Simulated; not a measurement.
Data sheet: Fe (DFT)

Fe:
```yaml
crystal:
  lattice:
    - [-1.40233, 1.40233, 1.40233]
    - [1.40233, -1.40233, 1.40233]
    - [1.40233, 1.40233, -1.40233]
  atoms:
    - { symbol: Fe, position: [0.00000, 0.00000, 0.00000] }
```
The run is spin-polarised; directions of the spins, atom by atom: ↑.

Space group Im-3m (No. 229), bcc (W type); conventional cell a = 2.8047 Å, b = 2.8047 Å, c = 2.8047 Å, α = 90.00°, β = 90.00°, γ = 90.00°.

Method: plane-wave PAW PBE+D3(BJ). Structure relaxed to zero pressure with the same functional. Other levels are named where they apply.

Cell and energy:

```yaml
volume_per_atom: 11.03 Å³
density: 8.41 g/cm³
```

Electronic structure:

```yaml
electronic_character: metallic (no gap)
Density of states at the Fermi level: 0.95 states/eV per atom (mean over ±0.08 eV)
```

Magnetism:

```yaml
magnetic_order: ferromagnetic
net_moment: 2.11 μB per atom
```

Mechanics:

```yaml
Bulk modulus (Birch–Murnaghan fit): 210 GPa
Pressure derivative B′: 5.3
Elastic constants (relaxed ions, GPa): C11 = 307, C12 = 165, C44 = 129
mechanical_stability: stable (all eigenvalues of C positive)
hill_bulk_and_shear_moduli: 212 and 101 GPa
Young's modulus: 262 GPa
Poisson's ratio: 0.29
debye_temperature_from_the_elastic_constants: 518 K
```

Measured values beside these (the calculation is for a static lattice, so differences also hold thermal and zero-point effects unless the basis says static lattice):

| quantity | measured | PBE+D3(BJ) | basis and source |
|---|---|---|---|
| a (Å) | 2.853 | 2.805 | static lattice; 0 K; static lattice: zero-point anharmonic expansion removed; as given in Daniel Mejia-Rodriguez, S. B. Trickey, Physical review. B. (2018), arXiv:1807.09216 |
| B₀ (GPa) | 174 | 210 | static lattice; 0 K; corrected for temperature and zero-point phonon effects; as given in H. Levämäki, M. P. J. Punkkinen, K. Kokko et al., Physical Review B (2014), arXiv:1402.3671 |
| C11 (GPa) | 243 | 307 | 0 K or low temperature; 4 K; as given in Xianwei Sha, R. E. Cohen, Physical Review B (2006), arXiv:cond-mat/0612308 |
| C12 (GPa) | 138 | 165 | 0 K or low temperature; 4 K; as given in Xianwei Sha, R. E. Cohen, Physical Review B (2006), arXiv:cond-mat/0612308 |
| C44 (GPa) | 122 | 129 | 0 K or low temperature; 4 K; as given in Xianwei Sha, R. E. Cohen, Physical Review B (2006), arXiv:cond-mat/0612308 |

The cell was relaxed with PBE+D3(BJ) under the symmetry of its start. The final state is ferromagnetic, chosen from 3 collinear starts compared on coarse meshes (ties went to the first, and starts can fall back to one state), not a proven ground state. Textbook magnetic order: ferromagnetic. The pairwise dispersion correction was not fitted to metals. As this level gives no gap, shear constants depend on the k-mesh and smearing (Fermi–Dirac, 0.1 eV here). On the denser mesh and wider smearing of the elastic run this cell carries a stress of 0.5 GPa.

Potentials: the later of the program's two PAW sets.
